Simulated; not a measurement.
# SiH− (singlet): one geometry, many settings at distance Si1–H2 = 1.250 Å

What do other methods and options give for SiH− (singlet) at this geometry, and how long do they take?

The runs use an electronic-structure code, Gaussian basis; the settings change from run to run.

27 further runs of the same task are left out: 8 for a known fault of the program, 13 that didn't finish, 6 set aside as unsound or not needed. Runs told in other sessions of the task aren't counted.

### 1 What is computed

The geometry derives from a PBE0/def2-TZVPD stationary point (not a proven minimum). One bond is set to the value named and the two fragments are kept rigid.

2 atoms, charge -1, spin multiplicity 1.

Atoms are counted from 1 here; the program's logs count them from 0.

Bond lengths: Si1–H2 1.250 Å.

### 2 CCSDT(Q)/STO-3G

in.yaml reads:

```yaml
crystal:
  periodic: [false, false, false]
  atoms:
    - {symbol: Si, position_ang: [0.000000, 0.000000, 0.000000]}
    - {symbol: H, position_ang: [0.000000, 0.000000, 1.250000]}
basis:
  gaussian: {orbitals: STO-3G}
total_charge: -1
magnetization: {spin_polarized: true, initial_magnetization: 0}
hamiltonian: {xc: {name: PBE}}
correlation: {method: ccsdt_q, electrons: outside_noble_gas}
```

On the command line:

```bash
dft run in.yaml --threads 1 --pin off --events-out ev --progress --plain --max-ram 2393MiB
```

The log of the run, shortened:

```text
Functional definition: PBE
  name "PBE"
  cite "Perdew, Burke & Ernzerhof, Phys. Rev. Lett. 77, 3865 (1996) doi:10.1103/PhysRevLett.77.3865"
  parent pbe
[...]
144 factors; integrals over basis functions are off by at most 2.4e-8 eV
[...]
mean field -7786.31102828 eV, -286.1416525381 hartree, gradient 2.1e-6 eV, S^2 1.000000; 6 other end points of the search recorded, 0 dependent functions left out
5 core orbitals not correlated: weight in the atoms' cores, before any rotation towards them, 0.999 or more for the frozen orbitals, at most 0.000 for the correlated occupied ones
reference -7775.95416536 eV, -285.7610448461 hartree; 3, 3 occupied and 2, 2 virtual orbitals, 144 factors
second order -0.30792886 eV of doubles, -0.02544118 eV of singles
cycle   1  -0.44185777 eV  change   -1.1e-1 eV  update   3.9e-2
[...]
cycle  20  -1.26078438 eV  change    3.5e-7 eV  update   1.8e-8
perturbative correction 0.00688453 eV, 0.0002530018 hartree
WARN: the results are in doubt because among natural orbitals full CI differs from the method by +1.616 eV
Total energy: -7777.20806521 eV, -285.8071248157 hartree
In doubt: among natural orbitals full CI differs from the method by +1.616 eV
```

Run time: 2.1 s. Hardware: 1 thread of Arm Neoverse V1, shared host.

From the report: ⟨S²⟩ of the determinant 1.000 (pure singlet: 0.00); correlation -1.2539 eV; T1 0.008; largest double amplitude 1.02. The orbitals are Kohn-Sham ones, so correlation energy and T1 don't compare with those on Hartree-Fock orbitals. Mind the lines of doubt at the end of the log.

### 3 CCSD/STO-3G

in.yaml, as its differences from that of step 2:

```diff
@@ -10,2 +10,2 @@
 hamiltonian: {xc: {name: PBE}}
-correlation: {method: ccsdt_q, electrons: outside_noble_gas}
+correlation: {method: ccsd, electrons: outside_noble_gas}
```

Same command.

The log of the run, shortened:

```text
Functional definition: PBE
  name "PBE"
  cite "Perdew, Burke & Ernzerhof, Phys. Rev. Lett. 77, 3865 (1996) doi:10.1103/PhysRevLett.77.3865"
  parent pbe
[...]
103 factors; integrals over basis functions are off by at most 7.9e-6 eV
[...]
mean field -7786.31102838 eV, -286.1416525419 hartree, gradient 2.1e-6 eV, S^2 1.000000; 6 other end points of the search recorded, 0 dependent functions left out
5 core orbitals not correlated: weight in the atoms' cores, before any rotation towards them, 0.999 or more for the frozen orbitals, at most 0.000 for the correlated occupied ones
reference -7775.95414863 eV, -285.7610442311 hartree; 3, 3 occupied and 2, 2 virtual orbitals, 103 factors
second order -0.30792870 eV of doubles, -0.02544051 eV of singles
cycle   1  -0.44185694 eV  change   -1.1e-1 eV  update   3.9e-2
[...]
cycle  16  -1.26028485 eV  change    6.1e-6 eV  update   1.7e-7
WARN: the results are in doubt because among natural orbitals full CI differs from the method by +1.622 eV
Total energy: -7777.21443348 eV, -285.8073588449 hartree
In doubt: among natural orbitals full CI differs from the method by +1.622 eV
```

Wall time 0.84 s (1 thread of Arm Neoverse V1, shared host).

From the report: ⟨S²⟩ of the determinant 1.000 (pure singlet: 0.00); correlation -1.2603 eV; T1 0.008; largest double amplitude 1.02. The orbitals are Kohn-Sham ones, so correlation energy and T1 don't compare with those on Hartree-Fock orbitals. Mind the lines of doubt at the end of the log.

### 4 CCSD(T) on RHF/aug-cc-pVDZ

in.yaml reads:

```yaml
crystal:
  periodic: [false, false, false]
  atoms:
    - {symbol: Si, position_ang: [0.000000, 0.000000, 0.000000]}
    - {symbol: H, position_ang: [0.000000, 0.000000, 1.250000]}
basis:
  gaussian: {orbitals: aug-cc-pVDZ}
total_charge: -1
magnetization: {spin_polarized: false}
correlation: {method: ccsd_t, electrons: valence}
output: {forces: true}
```

Same command.

The log of the run, shortened:

```text
Functional definition: HF
  name "HF"
  cite "Fock, Z. Phys. 61, 126 (1930) doi:10.1007/BF01340294"
  parent pbe
[...]
363 factors; integrals over basis functions are off by at most 1.3e-3 eV
[...]
mean field -7874.22025817 eV, -289.3722571494 hartree, gradient 2.1e-6 eV, S^2 0.000000; 7 other end points of the search recorded, 0 dependent functions left out; unrestricted orbitals would lower it
[...]
determinant -7874.22025817 eV, -289.3722571494 hartree, with singles and doubles -7877.53207972 eV, -289.4939643466 hartree
determinant -7866.98127407 eV, -289.1062293907 hartree, with singles and doubles -7870.83326327 eV, -289.2477873829 hartree
unrestricted determinant -7875.22392883 eV, -289.4091413659 hartree, S^2 1.0370
5 core orbitals not correlated: weight in the atoms' cores, before any rotation towards them, 1.000 or more for the frozen orbitals, at most 0.000 for the correlated occupied ones
reference -7874.22025817 eV, -289.3722571494 hartree; 3, 3 occupied and 28, 28 virtual orbitals, 363 factors
second order -2.57675642 eV of doubles, -0.00000000 eV of singles
cycle   1  -3.31262462 eV  change   -8.0e-4 eV  update   4.7e-3
[...]
cycle  10  -3.31855471 eV  change    5.7e-7 eV  update   1.4e-6
perturbative correction -0.12936099 eV, -0.0047539286 hartree
[...]
Total energy: -7877.66817386 eV, -289.4989657143 hartree
Atom 0 at     0.000000     0.000000     0.000000 Å, force     0.000000    -0.000000    -8.396895 eV/Å
Atom 1 at     0.000000     0.000000     1.250000 Å, force    -0.000000     0.000000     8.396895 eV/Å
Dipole moment:    -0.000000     0.000000     0.227600 e Å
```

It took 0.99 s on 1 thread of Arm Neoverse V1, shared host.

From the report: correlation -3.4479 eV; T1 0.014; largest double amplitude 0.14.

### 5 HF/cc-pVTZ-DK

in.yaml reads:

```yaml
crystal:
  periodic: [false, false, false]
  atoms:
    - {symbol: Si, position_ang: [0.000000, 0.000000, 0.000000]}
    - {symbol: H, position_ang: [0.000000, 0.000000, 1.250000]}
basis:
  gaussian: {orbitals: cc-pVTZ-DK}
total_charge: -1
magnetization: {spin_polarized: true, initial_magnetization: 0}
hamiltonian: {xc: hf}
output: {forces: true, orbitals: {seedname: orbitals}}
```

Same command.

The log of the run, shortened:

```text
Functional definition: HF
  name "HF"
  cite "Fock, Z. Phys. 61, 126 (1930) doi:10.1007/BF01340294"
  parent pbe
[...]
416 factors; their error is unknown
[...]
mean field -7891.60818240 eV, -290.0112515789 hartree, gradient 3.7e-6 eV, S^2 1.042919; 2 other end points of the search recorded, 0 dependent functions left out
[...]
reference -7891.60818240 eV, -290.0112515789 hartree; 8, 8 occupied and 40, 40 virtual orbitals, 416 factors
Total energy: -7891.60818240 eV, -290.0112515789 hartree
Relativity: scalar
Atom 0 at     0.000000     0.000000     0.000000 Å, force    -0.000000    -0.000000    -8.306558 eV/Å
Atom 1 at     0.000000     0.000000     1.250000 Å, force     0.000000     0.000000     8.306558 eV/Å
Dipole moment:     0.000000    -0.000000     0.239713 e Å
```

Wall time 0.39 s (1 thread of Arm Neoverse V1, shared host).

From the report: ⟨S²⟩ of the determinant 1.043 (pure singlet: 0.00). The determinant of HF (⟨S²⟩ 1.04) is far from a pure spin state, so its energy mixes those of several spin states; that is harmless only where they are near-degenerate.

### 6 BCCD on UHF/6-31G*

in.yaml reads:

```yaml
crystal:
  periodic: [false, false, false]
  atoms:
    - {symbol: Si, position_ang: [0.000000, 0.000000, 0.000000]}
    - {symbol: H, position_ang: [0.000000, 0.000000, 1.250000]}
basis:
  gaussian: {orbitals: "6-31G*"}
total_charge: -1
magnetization: {spin_polarized: true, initial_magnetization: 0}
correlation: {method: bccd, electrons: all}
scf: {omitted_lower_state_checks: [cluster_reference]}
```

Launched as before.

The log of the run, shortened:

```text
Functional definition: HF
  name "HF"
  cite "Fock, Z. Phys. 61, 126 (1930) doi:10.1007/BF01340294"
  parent pbe
[...]
197 factors; integrals over basis functions are off by at most 5.8e-4 eV
[...]
mean field -7874.23830733 eV, -289.3729204441 hartree, gradient 9.7e-7 eV, S^2 1.010871; 8 other end points of the search recorded, 0 dependent functions left out
reference -7874.23830733 eV, -289.3729204441 hartree; 8, 8 occupied and 13, 13 virtual orbitals, 197 factors
second order -1.79859996 eV of doubles, -0.00000000 eV of singles
cycle   1  -2.14028119 eV  change   -3.4e-1 eV  update   5.4e-2
[...]
cycle  12  -2.42018324 eV  change    8.1e-6 eV  update   1.4e-6
WARN: the results are in doubt because among natural orbitals full CI differs from the method by +0.967 eV
Total energy: -7876.65849057 eV, -289.4618605375 hartree
In doubt: among natural orbitals full CI differs from the method by +0.967 eV
Checks for a lower state left out: cluster_reference
```

It took 0.96 s on 1 thread of Arm Neoverse V1, shared host.

From the report: ⟨S²⟩ of the determinant 1.011 (pure singlet: 0.00); correlation -2.4202 eV; largest double amplitude 0.36. The determinant of BCCD (⟨S²⟩ 1.01) is far from a pure spin state, so its energy mixes those of several spin states; that is harmless only where they are near-degenerate. The program marks this result as in doubt; its last lines say why.

### 7 BCCD(T) on UHF/def2-SVPD

in.yaml reads:

```yaml
crystal:
  periodic: [false, false, false]
  atoms:
    - {symbol: Si, position_ang: [0.000000, 0.000000, 0.000000]}
    - {symbol: H, position_ang: [0.000000, 0.000000, 1.250000]}
basis:
  gaussian: {orbitals: def2-SVPD}
total_charge: -1
magnetization: {spin_polarized: true, initial_magnetization: 0}
correlation: {method: bccd_t, electrons: outside_noble_gas}
```

Launched as before.

The log of the run, shortened:

```text
Functional definition: HF
  name "HF"
  cite "Fock, Z. Phys. 61, 126 (1930) doi:10.1007/BF01340294"
  parent pbe
[...]
311 factors; integrals over basis functions are off by at most 5.1e-4 eV
[...]
mean field -7872.21809791 eV, -289.2986791170 hartree, gradient 1.4e-6 eV, S^2 1.047122; 11 other end points of the search recorded, 0 dependent functions left out
determinant -7872.21809791 eV, -289.2986791170 hartree, with singles and doubles -7875.03194145 eV, -289.4020859599 hartree
determinant -7870.91897665 eV, -289.2509372913 hartree, with singles and doubles -7874.22774729 eV, -289.3725323696 hartree
determinant -7869.74463609 eV, -289.2077810718 hartree, with singles and doubles -7872.47546685 eV, -289.3081372512 hartree
5 core orbitals not correlated: weight in the atoms' cores, before any rotation towards them, 1.000 or more for the frozen orbitals, at most 0.000 for the correlated occupied ones
reference -7872.21809791 eV, -289.2986791170 hartree; 3, 3 occupied and 24, 24 virtual orbitals, 311 factors
second order -2.09158902 eV of doubles, -0.00000000 eV of singles
cycle   1  -2.81343921 eV  change    4.0e-4 eV  update   6.4e-3
[...]
cycle  10  -2.83614276 eV  change    3.6e-6 eV  update   4.0e-6
perturbative correction -0.15308226 eV, -0.0056256692 hartree
WARN: the results are in doubt because among natural orbitals full CI differs from the method by +0.590 eV
Total energy: -7875.20732292 eV, -289.4085311102 hartree
In doubt: among natural orbitals full CI differs from the method by +0.590 eV
```

Wall time 1.8 s (1 thread of Arm Neoverse V1, shared host).

From the report: ⟨S²⟩ of the determinant 1.047 (pure singlet: 0.00); correlation -2.9892 eV; largest double amplitude 0.28. The determinant of BCCD(T) (⟨S²⟩ 1.05) is far from a pure spin state, so its energy mixes those of several spin states; that is harmless only where they are near-degenerate. The program marks this result as in doubt; its last lines say why.

### 8 The runs in one table

Where basis and cores are those of an earlier FCI/aug-cc-pVDZ run (-7877.8299 eV), and the records show the same count of frozen orbitals and kind of state, the miss against it is given; a blank cell means that this couldn't be shown. † marks a result that the program doubts.

| level | correlated | functions | energy (eV) | from FCI (meV) | time |
| --- | --- | --- | --- | --- | --- |
| CCSDT(Q)/STO-3G (on PBE orbitals) † | outside noble gas | 10 | -7777.2081 |  | 2.1 s |
| CCSD/STO-3G (on PBE orbitals) † | outside noble gas | 10 | -7777.2144 |  | 0.84 s |
| CCSD(T) on RHF/aug-cc-pVDZ | valence | 36 | -7877.6682 | 161.7 | 0.99 s |
| HF/cc-pVTZ-DK |  | 48 | -7891.6082 |  | 0.39 s |
| BCCD on UHF/6-31G* † | all | 21 | -7876.6585 |  | 0.96 s |
| BCCD(T) on UHF/def2-SVPD † | outside noble gas | 32 | -7875.2073 |  | 1.8 s |

### 9 Results

| quantity | value |
| --- | --- |
| runs | 6 |
| quickest | HF/cc-pVTZ-DK, 0.39 s |
| slowest | CCSDT(Q)/STO-3G (on PBE orbitals) †, 2.1 s |

**Reading.** Total energies in different bases, with other cores or another treatment of relativity can't be set against each other. CCSDT(Q)/STO-3G (on PBE orbitals) † took 5 times as long as HF/cc-pVTZ-DK; the jobs differ in more than the method.
